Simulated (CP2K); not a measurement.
# PBE/DZVP-MOLOPT-SR-GTH (core potential) run of CH3Cl (SMILES CCl)

Aim: the vertical ionisation energy of CH3Cl at PBE/DZVP-MOLOPT-SR-GTH (core potential), from 2 runs. 

The results are computed with CP2K 2026.2.

2 further runs of the same task are left out: 1 that didn't finish, 1 set aside as unsound or not needed.

**Measured values to compare with.**

From NIST CCCBDB, for the gas: vertical ionisation energy 11.29 eV; dipole moment 1.87 D.

The runs below are set against these values where they give the same quantity.

### Step 1. Starting point

The species is CH3Cl (5 atoms), meant as a singlet with charge 0. SMILES: `CCl`. Geometry: relaxed at PBE0-D4/def2-TZVP.

Bond lengths: C1–Cl2 1.773 Å, C1–H3 1.087 Å, C1–H4 1.088 Å, C1–H5 1.088 Å. Angles: Cl2–C1–H3 108.7°, Cl2–C1–H4 108.7°, Cl2–C1–H5 108.6°, H3–C1–H4 110.3°, H3–C1–H5 110.3°, H4–C1–H5 110.3°.

### Step 2. The energy at PBE/DZVP-MOLOPT-SR-GTH (core potential)

mol.inp reads:

```
&FORCE_EVAL
    METHOD QUICKSTEP
    &DFT
        BASIS_SET_FILE_NAME BASIS_MOLOPT
        POTENTIAL_FILE_NAME GTH_POTENTIALS
        CHARGE 0
        MULTIPLICITY 1
        &QS
            METHOD GPW
            EPS_DEFAULT 1.0E-10
        &END QS
        ! real-space grids
        &MGRID
            CUTOFF 400
            REL_CUTOFF 50
            NGRIDS 4
        &END MGRID
        ! isolated system
        &POISSON
            PERIODIC NONE
            POISSON_SOLVER MULTIPOLE
        &END POISSON
        &SCF
            SCF_GUESS ATOMIC
            EPS_SCF 1.0E-06
            MAX_SCF 150
            ADDED_MOS 3
            &DIAGONALIZATION
                ALGORITHM STANDARD
            &END DIAGONALIZATION
            &MIXING
                METHOD DIRECT_P_MIXING
                ALPHA 0.4
            &END MIXING
        &END SCF
        &XC
            &XC_FUNCTIONAL PBE
            &END XC_FUNCTIONAL
        &END XC
        &PRINT
            &MOMENTS
                PERIODIC F
                REFERENCE COM
                MAX_MOMENT 1
            &END MOMENTS
            &MO ON
                ENERGIES T
                OCCUPATION_NUMBERS T
                NDIGITS 6
                &EACH
                    QS_SCF 0
                &END EACH
                ADD_LAST NUMERIC
            &END MO
            &HIRSHFELD OFF
            &END HIRSHFELD
        &END PRINT
    &END DFT
    &SUBSYS
        &CELL
            ABC [angstrom] 9.3 8.7 8.6
            PERIODIC NONE
        &END CELL
        &COORD
            UNIT bohr
            C     -0.2284679     0.0188973     0.0969430
            Cl     2.7767636    -0.5495324    -1.2708408
            H     -0.5381940    -1.3519101     1.5962517
            H     -1.6629590    -0.1834924    -1.3607918
            H     -0.2528454     1.9269537     0.8600144
        &END COORD
        &TOPOLOGY
            &CENTER_COORDINATES
            &END CENTER_COORDINATES
        &END TOPOLOGY
        &KIND C
            BASIS_SET DZVP-MOLOPT-SR-GTH-q4
            POTENTIAL GTH-PBE-q4
        &END KIND
        &KIND Cl
            BASIS_SET DZVP-MOLOPT-SR-GTH-q7
            POTENTIAL GTH-PBE-q7
        &END KIND
        &KIND H
            BASIS_SET DZVP-MOLOPT-SR-GTH-q1
            POTENTIAL GTH-PBE-q1
        &END KIND
    &END SUBSYS
&END FORCE_EVAL

&GLOBAL
    PROJECT_NAME mol
    RUN_TYPE ENERGY
    PRINT_LEVEL MEDIUM
&END GLOBAL
```

Launch:

```
$ OMP_NUM_THREADS=1 cp2k.psmp -i mol.inp -o mol.out
```

Output (excerpt; [...] marks lines left out):

```text
CP2K| version string:                                       CP2K version 2026.2
[...]
 GLOBAL| Method name                                                        CP2K
[...]
 GLOBAL| Run type                                                         ENERGY
[...]
 DFT| Spin restricted Kohn-Sham (RKS) calculation                            RKS
 DFT| Multiplicity                                                             1
[...]
 DFT| Charge                                                                   0
[...]
 FUNCTIONAL| PBE:
 QS| Method:                                                                 GPW
[...]
 QS| Density cutoff [a.u.]:                                                200.0
[...]
 QS| Relative density cutoff [a.u.]:                                        25.0
[...]
                             - Atoms:                                          5
[...]
                             - Spherical basis functions:                     41
[...]
 Number of electrons:                                                         14
[...]
     1 P_Mix/Diag. 0.40E+00    0.7     0.91302694       -22.0117644418 -2.20E+01
[...]
    12 DIIS/Diag.  0.50E-06    0.7     0.00000062       -22.4548756478 -6.31E-12
  *** SCF run converged in    12 steps ***
[...]
  Overlap energy of the core charge distribution:               0.00000100668906
  Self energy of the core charge distribution:                -51.28019760073931
  Core Hamiltonian energy:                                     13.44701953928457
  Hartree energy:                                              21.10890424129003
  Exchange-correlation energy:                                 -5.73060283435526
  Total energy:                                               -22.45487564783091
[...]
                     Mulliken Population Analysis
 #  Atom  Element  Kind  Atomic population                           Net charge
       1     C        1          4.252581                             -0.252581
       2     Cl       2          7.037186                             -0.037186
       3     H        3          0.903424                              0.096576
       4     H        3          0.903522                              0.096478
       5     H        3          0.903287                              0.096713
 # Total charge                             14.000000                 -0.000000
[...]
  Dipole moment [Debye]
    X= -0.1483803E+01 Y=  0.2835539E+00 Z=  0.6794364E+00  Total=      1.6564144
 ENERGY| Total FORCE_EVAL ( QS ) energy [hartree]            -22.454875647830910
[...]
```

It took 9.6 s on 1 thread of Arm Neoverse V2, shared host; peak memory 0.61 GiB.

### Step 3. The doublet cation, same level

molecule.inp reads:

```
&GLOBAL
  PROJECT_NAME molecule
  RUN_TYPE ENERGY
  PRINT_LEVEL MEDIUM
&END
&FORCE_EVAL
  METHOD Quickstep
  &DFT
    BASIS_SET_FILE_NAME BASIS_MOLOPT
    POTENTIAL_FILE_NAME GTH_POTENTIALS
    CHARGE 1
    MULTIPLICITY 2
    UKS T
    &QS
      METHOD GPW
      EPS_DEFAULT 1.0E-10
    &END
    &MGRID
      CUTOFF 400
      REL_CUTOFF 50
      NGRIDS 4
    &END
    &POISSON
      PERIODIC NONE
      POISSON_SOLVER MULTIPOLE
    &END
    &SCF
      SCF_GUESS ATOMIC
      EPS_SCF 1.0E-06
      MAX_SCF 30
      &OT
        MINIMIZER DIIS
        PRECONDITIONER FULL_SINGLE_INVERSE
      &END
      &OUTER_SCF
        EPS_SCF 1.0E-06
        MAX_SCF 5
      &END
    &END
    &XC
      &XC_FUNCTIONAL PBE
      &END
    &END
    &PRINT
      &MOMENTS
        PERIODIC F
        REFERENCE COM
        MAX_MOMENT 1
      &END
      &MO_CUBES
        NLUMO 5
        NHOMO -1
        WRITE_CUBE F
      &END
      &HIRSHFELD OFF
      &END
    &END
  &END
  &SUBSYS
    &CELL
      ABC 9.3 8.7 8.6
      PERIODIC NONE
    &END
    &COORD
      C      4.234400     4.207850     4.289000
      Cl     5.824700     3.907050     3.565200
      H      4.070500     3.482450     5.082400
      H      3.475300     4.100750     3.517600
      H      4.221500     5.217550     4.692800
    &END
    &KIND C
      BASIS_SET DZVP-MOLOPT-SR-GTH-q4
      POTENTIAL GTH-PBE-q4
    &END
    &KIND Cl
      BASIS_SET DZVP-MOLOPT-SR-GTH-q7
      POTENTIAL GTH-PBE-q7
    &END
    &KIND H
      BASIS_SET DZVP-MOLOPT-SR-GTH-q1
      POTENTIAL GTH-PBE-q1
    &END
  &END
&END
```

Launch:

```
$ OMP_NUM_THREADS=1 cp2k.psmp -i molecule.inp > molecule.out 2>&1
```

Output (excerpt; [...] marks lines left out):

```text
CP2K| version string:                                       CP2K version 2026.2
[...]
 GLOBAL| Method name                                                        CP2K
[...]
 GLOBAL| Run type                                                         ENERGY
[...]
 DFT| Spin unrestricted (spin-polarized) Kohn-Sham calculation               UKS
 DFT| Multiplicity                                                             2
[...]
 DFT| Charge                                                                   1
[...]
 FUNCTIONAL| PBE:
 QS| Method:                                                                 GPW
[...]
 QS| Density cutoff [a.u.]:                                                200.0
[...]
 QS| Relative density cutoff [a.u.]:                                        25.0
[...]
                             - Atoms:                                          5
[...]
                             - Spherical basis functions:                     41
[...]
 Number of electrons:                                                          7
[...]
     1 OT DIIS     0.80E-01    1.1     0.11622780       -21.0581416313 -2.11E+01
[...]
    29 OT DIIS     0.80E-01    1.2     0.00000081       -22.0487114426 -2.42E-10
  *** SCF run converged in    29 steps ***
[...]
  Overlap energy of the core charge distribution:               0.00000100668904
  Self energy of the core charge distribution:                -51.28019760073931
  Core Hamiltonian energy:                                     13.01072384803399
  Hartree energy:                                              21.59949005419456
  Exchange-correlation energy:                                 -5.37872875076530
  Total energy:                                               -22.04871144258703
[...]
  Dipole moment [Debye]
    X= -0.2123865E+01 Y=  0.2821923E+00 Z=  0.8894730E+00  Total=      2.3198272
[...]
 HOMO - LUMO gap [eV] :    0.174143
 ENERGY| Total FORCE_EVAL ( QS ) energy [hartree]            -22.048711442587035
[...]
```

Run time: 37 s. Hardware: 1 thread of Arm Neoverse V2, shared host; peak memory 0.77 GiB.

### Step 4. Summary of results

At PBE/DZVP-MOLOPT-SR-GTH (core potential):

| quantity | value |
| --- | --- |
| singlet CH3Cl: total energy | -22.45488 Eh |
| singlet CH3Cl: dipole moment | 1.66 D |
| singlet CH3Cl: HOMO energy | -6.85 eV |
| singlet CH3Cl: LUMO energy | 0.04 eV |
| singlet CH3Cl: HOMO–LUMO gap | 6.88 eV |
| doublet cation: total energy | -22.04871 Eh |
| doublet cation: HOMO energy (highest over α and β) | -15.32 eV |
| doublet cation: LUMO energy (lowest over α and β) | -15.15 eV |
| doublet cation: ⟨S²⟩ | 0.753 |
| vertical ionisation energy (to the doublet cation) | 11.052 eV |

**Reading.** Removing an electron at fixed nuclei costs 11.05 eV (1066 kJ/mol). The negative HOMO energy of the first species, 6.85 eV, lies 4.21 eV below that difference. The measured vertical value is 11.29 eV (NIST CCCBDB): this level is 0.24 eV (2.1 %) too low. At PBE/DZVP-MOLOPT-SR-GTH: The measured dipole moment is 1.87 D (NIST CCCBDB); the computed value is 0.21 D (11 %) too low.
